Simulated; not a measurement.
# AlN2 (doublet): PBE, BLYP, r2SCAN, B97M-V, PBE0, B3LYP, wB97M-V, B2PLYP over vertical spin and charge gaps, def2-QZVPP, part 2 of 3

Gaussian basis; def2-QZVPP, all electrons in the functionals, frozen cores in the correlation of double hybrids and RPA.

**14. B97M-V, charge 0, doublet**

Contents of in.yaml:

```yaml
crystal:
  periodic: [false, false, false]
  atoms:
    - {symbol: Al, position_ang: [0.000000, 0.000000, 1.697108]}
    - {symbol: N, position_ang: [0.000000, 0.000000, -0.285214]}
    - {symbol: N, position_ang: [0.000000, 0.000000, -1.411894]}
basis:
  gaussian: {orbitals: "def2-QZVPP.json"}
magnetization: {spin_polarized: true, initial_magnetization: 1}
hamiltonian: {xc: {name: B97M-V}}
```

The run is started by

```console
> dft run in.yaml --threads 1 --pin off --events-out ev --progress --plain --max-ram 2393MiB
```

Standard output, cut to the lines that bear on the results:

```text
Functional definition: B97M-V
  name "B97M-V"
  cite "Mardirossian & Head-Gordon, J. Chem. Phys. 142, 074111 (2015) doi:10.1063/1.4907719"
  cite "Becke, J. Chem. Phys. 107, 8554 (1997) doi:10.1063/1.475007"
  cite "Vydrov & Van Voorhis, J. Chem. Phys. 133, 244103 (2010) doi:10.1063/1.3521275"
  # Of w^i u^j: cxij and so on, Table III.
[...]
  gx(w, u) = cx00 + cx01*u + cx02*u^2 + (cx10 + cx11*u)*w
[...]
  gos(w, u) = cos00 + cos01*u + cos03*u^3 + cos10*w + cos32*w^3*u^2
[...]
      + integral(e_c_pw_mod_opposite_spin*gos(b97_w_opposite, b97_u_opposite)) + vv10(b, c)
688 factors; their error is unknown
[...]
mean field -9575.10592967 eV, -351.8786526754 hartree, gradient 6.1e-5 eV, S^2 0.756641; 2 other end points of the search recorded, 0 dependent functions left out
reference -9575.10598982 eV, -351.8786548859 hartree; 14, 13 occupied and 170, 171 virtual orbitals, 688 factors
Total energy: -9575.10598982 eV, -351.8786548859 hartree
```

Wall time 25 s (1 thread of Arm Neoverse V1, shared host); peak memory 0.39 GiB.

From the report: ⟨S²⟩ of the determinant 0.757 (pure doublet: 0.75).

**15. B97M-V, charge 0, quartet**

in.yaml, as its differences from that of step 14:

```diff
@@ -8,3 +8,3 @@
   gaussian: {orbitals: "def2-QZVPP.json"}
-magnetization: {spin_polarized: true, initial_magnetization: 1}
+magnetization: {spin_polarized: true, initial_magnetization: 3}
 hamiltonian: {xc: {name: B97M-V}}
```

The command is unchanged.

Standard output, cut to the lines that bear on the results:

```text
Functional definition: B97M-V
  name "B97M-V"
  cite "Mardirossian & Head-Gordon, J. Chem. Phys. 142, 074111 (2015) doi:10.1063/1.4907719"
  cite "Becke, J. Chem. Phys. 107, 8554 (1997) doi:10.1063/1.475007"
  cite "Vydrov & Van Voorhis, J. Chem. Phys. 133, 244103 (2010) doi:10.1063/1.3521275"
  # Of w^i u^j: cxij and so on, Table III.
[...]
  gx(w, u) = cx00 + cx01*u + cx02*u^2 + (cx10 + cx11*u)*w
[...]
  gos(w, u) = cos00 + cos01*u + cos03*u^3 + cos10*w + cos32*w^3*u^2
[...]
      + integral(e_c_pw_mod_opposite_spin*gos(b97_w_opposite, b97_u_opposite)) + vv10(b, c)
688 factors; their error is unknown
[...]
mean field -9572.78231046 eV, -351.7932612446 hartree, gradient 5.1e-5 eV, S^2 3.755280; 0 other end points of the search recorded, 0 dependent functions left out
reference -9572.78237347 eV, -351.7932635600 hartree; 15, 12 occupied and 169, 172 virtual orbitals, 688 factors
Total energy: -9572.78237347 eV, -351.7932635600 hartree
```

It took 17 s on 1 thread of Arm Neoverse V1, shared host; peak memory 0.3 GiB.

From the report: ⟨S²⟩ of the determinant 3.755 (pure quartet: 3.75).

From charge 0, doublet: +2.324 eV.

**16. B97M-V, charge 1, singlet**

in.yaml, as its differences from that of step 15:

```diff
@@ -8,3 +8,3 @@
   gaussian: {orbitals: "def2-QZVPP.json"}
-magnetization: {spin_polarized: true, initial_magnetization: 3}
+total_charge: 1
 hamiltonian: {xc: {name: B97M-V}}
```

Launched as before.

Standard output, cut to the lines that bear on the results:

```text
Functional definition: B97M-V
  name "B97M-V"
  cite "Mardirossian & Head-Gordon, J. Chem. Phys. 142, 074111 (2015) doi:10.1063/1.4907719"
  cite "Becke, J. Chem. Phys. 107, 8554 (1997) doi:10.1063/1.475007"
  cite "Vydrov & Van Voorhis, J. Chem. Phys. 133, 244103 (2010) doi:10.1063/1.3521275"
  # Of w^i u^j: cxij and so on, Table III.
[...]
  gx(w, u) = cx00 + cx01*u + cx02*u^2 + (cx10 + cx11*u)*w
[...]
  gos(w, u) = cos00 + cos01*u + cos03*u^3 + cos10*w + cos32*w^3*u^2
[...]
      + integral(e_c_pw_mod_opposite_spin*gos(b97_w_opposite, b97_u_opposite)) + vv10(b, c)
688 factors; their error is unknown
[...]
mean field -9568.32627976 eV, -351.6295051369 hartree, gradient 1.8e-5 eV, S^2 0.000000; 2 other end points of the search recorded, 0 dependent functions left out
reference -9568.32633110 eV, -351.6295070235 hartree; 13, 13 occupied and 171, 171 virtual orbitals, 688 factors
Total energy: -9568.32633110 eV, -351.6295070235 hartree
```

Wall time 20 s (1 thread of Arm Neoverse V1, shared host).

From charge 0, doublet: +6.780 eV.

**17. B97M-V, charge 1, triplet**

in.yaml, as its differences from that of step 16:

```diff
@@ -9,2 +9,3 @@
 total_charge: 1
+magnetization: {spin_polarized: true, initial_magnetization: 2}
 hamiltonian: {xc: {name: B97M-V}}
```

The command is unchanged.

Standard output, cut to the lines that bear on the results:

```text
Functional definition: B97M-V
  name "B97M-V"
  cite "Mardirossian & Head-Gordon, J. Chem. Phys. 142, 074111 (2015) doi:10.1063/1.4907719"
  cite "Becke, J. Chem. Phys. 107, 8554 (1997) doi:10.1063/1.475007"
  cite "Vydrov & Van Voorhis, J. Chem. Phys. 133, 244103 (2010) doi:10.1063/1.3521275"
  # Of w^i u^j: cxij and so on, Table III.
[...]
  gx(w, u) = cx00 + cx01*u + cx02*u^2 + (cx10 + cx11*u)*w
[...]
  gos(w, u) = cos00 + cos01*u + cos03*u^3 + cos10*w + cos32*w^3*u^2
[...]
      + integral(e_c_pw_mod_opposite_spin*gos(b97_w_opposite, b97_u_opposite)) + vv10(b, c)
688 factors; their error is unknown
[...]
mean field -9565.81111586 eV, -351.5370745682 hartree, gradient 2.5e-5 eV, S^2 2.002554; 4 other end points of the search recorded, 0 dependent functions left out
reference -9565.81118276 eV, -351.5370770268 hartree; 14, 12 occupied and 170, 172 virtual orbitals, 688 factors
Total energy: -9565.81118276 eV, -351.5370770268 hartree
```

Wall time 48 s (1 thread of Arm Neoverse V1, shared host); peak memory 0.41 GiB.

From the report: ⟨S²⟩ of the determinant 2.003 (pure triplet: 2.00).

From charge 0, doublet: +9.295 eV.

**18. PBE0, charge 0, doublet**

in.yaml, as its differences from that of step 17:

```diff
@@ -8,4 +8,4 @@
   gaussian: {orbitals: "def2-QZVPP.json"}
-total_charge: 1
-magnetization: {spin_polarized: true, initial_magnetization: 2}
-hamiltonian: {xc: {name: B97M-V}}
+magnetization: {spin_polarized: true, initial_magnetization: 1}
+hamiltonian: {xc: {name: PBE0}}
+output: {orbitals: {seedname: orbitals}}
```

Launched as before.

Standard output, cut to the lines that bear on the results:

```text
Functional definition: PBE0
  name "PBE0"
  cite "Adamo & Barone, J. Chem. Phys. 110, 6158 (1999) doi:10.1063/1.478522"
  cite "Perdew, Burke & Ernzerhof, Phys. Rev. Lett. 77, 3865 (1996) doi:10.1103/PhysRevLett.77.3865"
  parent pbe
[...]
743 factors; their error is unknown
[...]
mean field -9570.67450904 eV, -351.7158009711 hartree, gradient 2.0e-5 eV, S^2 0.759614; 1 other end points of the search recorded, 0 dependent functions left out
reference -9570.67453950 eV, -351.7158020905 hartree; 14, 13 occupied and 170, 171 virtual orbitals, 743 factors
Total energy: -9570.67453950 eV, -351.7158020905 hartree
```

It took 7.5 s on 1 thread of Arm Neoverse V1, shared host; peak memory 0.33 GiB.

From the report: ⟨S²⟩ of the determinant 0.760 (pure doublet: 0.75).

**19. PBE0, charge 0, quartet**

in.yaml, as its differences from that of step 18:

```diff
@@ -8,3 +8,3 @@
   gaussian: {orbitals: "def2-QZVPP.json"}
-magnetization: {spin_polarized: true, initial_magnetization: 1}
+magnetization: {spin_polarized: true, initial_magnetization: 3}
 hamiltonian: {xc: {name: PBE0}}
```

Launched as before.

Standard output, cut to the lines that bear on the results:

```text
Functional definition: PBE0
  name "PBE0"
  cite "Adamo & Barone, J. Chem. Phys. 110, 6158 (1999) doi:10.1063/1.478522"
  cite "Perdew, Burke & Ernzerhof, Phys. Rev. Lett. 77, 3865 (1996) doi:10.1103/PhysRevLett.77.3865"
  parent pbe
[...]
743 factors; their error is unknown
[...]
mean field -9568.58338984 eV, -351.6389537578 hartree, gradient 4.4e-5 eV, S^2 3.759354; 1 other end points of the search recorded, 0 dependent functions left out
reference -9568.58342305 eV, -351.6389549782 hartree; 15, 12 occupied and 169, 172 virtual orbitals, 743 factors
Total energy: -9568.58342305 eV, -351.6389549782 hartree
```

Run time: 7 s. Hardware: 1 thread of Arm Neoverse V1, shared host; peak memory 0.34 GiB.

From the report: ⟨S²⟩ of the determinant 3.759 (pure quartet: 3.75).

From charge 0, doublet: +2.091 eV.

**20. PBE0, charge 1, singlet**

in.yaml, as its differences from that of step 19:

```diff
@@ -8,3 +8,3 @@
   gaussian: {orbitals: "def2-QZVPP.json"}
-magnetization: {spin_polarized: true, initial_magnetization: 3}
+total_charge: 1
 hamiltonian: {xc: {name: PBE0}}
```

The command is unchanged.

Standard output, cut to the lines that bear on the results:

```text
Functional definition: PBE0
  name "PBE0"
  cite "Adamo & Barone, J. Chem. Phys. 110, 6158 (1999) doi:10.1063/1.478522"
  cite "Perdew, Burke & Ernzerhof, Phys. Rev. Lett. 77, 3865 (1996) doi:10.1103/PhysRevLett.77.3865"
  parent pbe
[...]
743 factors; their error is unknown
[...]
mean field -9563.87001509 eV, -351.4657404307 hartree, gradient 4.0e-5 eV, S^2 0.000000; 2 other end points of the search recorded, 0 dependent functions left out
reference -9563.87004231 eV, -351.4657414311 hartree; 13, 13 occupied and 171, 171 virtual orbitals, 743 factors
Total energy: -9563.87004231 eV, -351.4657414311 hartree
```

It took 7.5 s on 1 thread of Arm Neoverse V1, shared host; peak memory 0.3 GiB.

From charge 0, doublet: +6.804 eV.

**21. PBE0, charge 1, triplet**

in.yaml, as its differences from that of step 20:

```diff
@@ -9,2 +9,3 @@
 total_charge: 1
+magnetization: {spin_polarized: true, initial_magnetization: 2}
 hamiltonian: {xc: {name: PBE0}}
```

Same command.

Standard output, cut to the lines that bear on the results:

```text
Functional definition: PBE0
  name "PBE0"
  cite "Adamo & Barone, J. Chem. Phys. 110, 6158 (1999) doi:10.1063/1.478522"
  cite "Perdew, Burke & Ernzerhof, Phys. Rev. Lett. 77, 3865 (1996) doi:10.1103/PhysRevLett.77.3865"
  parent pbe
[...]
743 factors; their error is unknown
[...]
mean field -9561.50128509 eV, -351.3786912088 hartree, gradient 1.8e-5 eV, S^2 2.004375; 2 other end points of the search recorded, 0 dependent functions left out
reference -9561.50131932 eV, -351.3786924667 hartree; 14, 12 occupied and 170, 172 virtual orbitals, 743 factors
Total energy: -9561.50131932 eV, -351.3786924667 hartree
```

It took 14 s on 1 thread of Arm Neoverse V1, shared host; peak memory 0.37 GiB.

From the report: ⟨S²⟩ of the determinant 2.004 (pure triplet: 2.00).

From charge 0, doublet: +9.173 eV.

**22. B3LYP, charge 0, doublet**

Contents of in.yaml:

```yaml
crystal:
  periodic: [false, false, false]
  atoms:
    - {symbol: Al, position_ang: [0.000000, 0.000000, 1.697108]}
    - {symbol: N, position_ang: [0.000000, 0.000000, -0.285214]}
    - {symbol: N, position_ang: [0.000000, 0.000000, -1.411894]}
basis:
  gaussian: {orbitals: "def2-QZVPP.json"}
magnetization: {spin_polarized: true, initial_magnetization: 1}
hamiltonian: {xc: {name: B3LYP}}
```

Launched as before.

Standard output, cut to the lines that bear on the results:

```text
Functional definition: B3LYP
  name "B3LYP"
  cite "Stephens, Devlin, Chabalowski & Frisch, J. Phys. Chem. 98, 11623 (1994) doi:10.1021/j100096a001"
  cite "Becke, Phys. Rev. A 38, 3098 (1988) doi:10.1103/PhysRevA.38.3098"
  cite "Lee, Yang & Parr, Phys. Rev. B 37, 785 (1988) doi:10.1103/PhysRevB.37.785"
  cite "Vosko, Wilk & Nusair, Can. J. Phys. 58, 1200 (1980) doi:10.1139/p80-159"
[...]
724 factors; their error is unknown
[...]
mean field -9577.89558022 eV, -351.9811704423 hartree, gradient 6.5e-5 eV, S^2 0.756143; 1 other end points of the search recorded, 0 dependent functions left out
reference -9577.89579088 eV, -351.9811781840 hartree; 14, 13 occupied and 170, 171 virtual orbitals, 724 factors
Total energy: -9577.89579088 eV, -351.9811781840 hartree
```

Wall time 10 s (1 thread of Arm Neoverse V1, shared host); peak memory 0.33 GiB.

From the report: ⟨S²⟩ of the determinant 0.756 (pure doublet: 0.75).

**23. B3LYP, charge 0, quartet**

in.yaml, as its differences from that of step 22:

```diff
@@ -8,3 +8,3 @@
   gaussian: {orbitals: "def2-QZVPP.json"}
-magnetization: {spin_polarized: true, initial_magnetization: 1}
+magnetization: {spin_polarized: true, initial_magnetization: 3}
 hamiltonian: {xc: {name: B3LYP}}
```

Launched as before.

Standard output, cut to the lines that bear on the results:

```text
Functional definition: B3LYP
  name "B3LYP"
  cite "Stephens, Devlin, Chabalowski & Frisch, J. Phys. Chem. 98, 11623 (1994) doi:10.1021/j100096a001"
  cite "Becke, Phys. Rev. A 38, 3098 (1988) doi:10.1103/PhysRevA.38.3098"
  cite "Lee, Yang & Parr, Phys. Rev. B 37, 785 (1988) doi:10.1103/PhysRevB.37.785"
  cite "Vosko, Wilk & Nusair, Can. J. Phys. 58, 1200 (1980) doi:10.1139/p80-159"
[...]
724 factors; their error is unknown
[...]
mean field -9575.50120216 eV, -351.8931786716 hartree, gradient 1.6e-5 eV, S^2 3.757252; 1 other end points of the search recorded, 0 dependent functions left out
reference -9575.50141114 eV, -351.8931863515 hartree; 15, 12 occupied and 169, 172 virtual orbitals, 724 factors
Total energy: -9575.50141114 eV, -351.8931863515 hartree
```

Wall time 7 s (1 thread of Arm Neoverse V1, shared host); peak memory 0.33 GiB.

From the report: ⟨S²⟩ of the determinant 3.757 (pure quartet: 3.75).

From charge 0, doublet: +2.394 eV.

**24. B3LYP, charge 1, singlet**

in.yaml, as its differences from that of step 23:

```diff
@@ -8,3 +8,3 @@
   gaussian: {orbitals: "def2-QZVPP.json"}
-magnetization: {spin_polarized: true, initial_magnetization: 3}
+total_charge: 1
 hamiltonian: {xc: {name: B3LYP}}
```

Launched as before.

Standard output, cut to the lines that bear on the results:

```text
Functional definition: B3LYP
  name "B3LYP"
  cite "Stephens, Devlin, Chabalowski & Frisch, J. Phys. Chem. 98, 11623 (1994) doi:10.1021/j100096a001"
  cite "Becke, Phys. Rev. A 38, 3098 (1988) doi:10.1103/PhysRevA.38.3098"
  cite "Lee, Yang & Parr, Phys. Rev. B 37, 785 (1988) doi:10.1103/PhysRevB.37.785"
  cite "Vosko, Wilk & Nusair, Can. J. Phys. 58, 1200 (1980) doi:10.1139/p80-159"
[...]
724 factors; their error is unknown
[...]
mean field -9571.10431051 eV, -351.7315958838 hartree, gradient 3.0e-5 eV, S^2 0.000000; 2 other end points of the search recorded, 0 dependent functions left out
reference -9571.10451760 eV, -351.7316034941 hartree; 13, 13 occupied and 171, 171 virtual orbitals, 724 factors
Total energy: -9571.10451760 eV, -351.7316034941 hartree
```

Run time: 9.5 s. Hardware: 1 thread of Arm Neoverse V1, shared host; peak memory 0.32 GiB.

From charge 0, doublet: +6.791 eV.

**25. B3LYP, charge 1, triplet**

in.yaml, as its differences from that of step 24:

```diff
@@ -9,2 +9,3 @@
 total_charge: 1
+magnetization: {spin_polarized: true, initial_magnetization: 2}
 hamiltonian: {xc: {name: B3LYP}}
```

Launched as before.

Standard output, cut to the lines that bear on the results:

```text
Functional definition: B3LYP
  name "B3LYP"
  cite "Stephens, Devlin, Chabalowski & Frisch, J. Phys. Chem. 98, 11623 (1994) doi:10.1021/j100096a001"
  cite "Becke, Phys. Rev. A 38, 3098 (1988) doi:10.1103/PhysRevA.38.3098"
  cite "Lee, Yang & Parr, Phys. Rev. B 37, 785 (1988) doi:10.1103/PhysRevB.37.785"
  cite "Vosko, Wilk & Nusair, Can. J. Phys. 58, 1200 (1980) doi:10.1139/p80-159"
[...]
724 factors; their error is unknown
[...]
mean field -9568.51450910 eV, -351.6364224374 hartree, gradient 5.7e-5 eV, S^2 2.003515; 3 other end points of the search recorded, 0 dependent functions left out
reference -9568.51472307 eV, -351.6364303008 hartree; 14, 12 occupied and 170, 172 virtual orbitals, 724 factors
Total energy: -9568.51472307 eV, -351.6364303008 hartree
```

Run time: 17 s. Hardware: 1 thread of Arm Neoverse V1, shared host; peak memory 0.36 GiB.

From the report: ⟨S²⟩ of the determinant 2.004 (pure triplet: 2.00).

From charge 0, doublet: +9.381 eV.

(Part 2 of 3 ends here.)
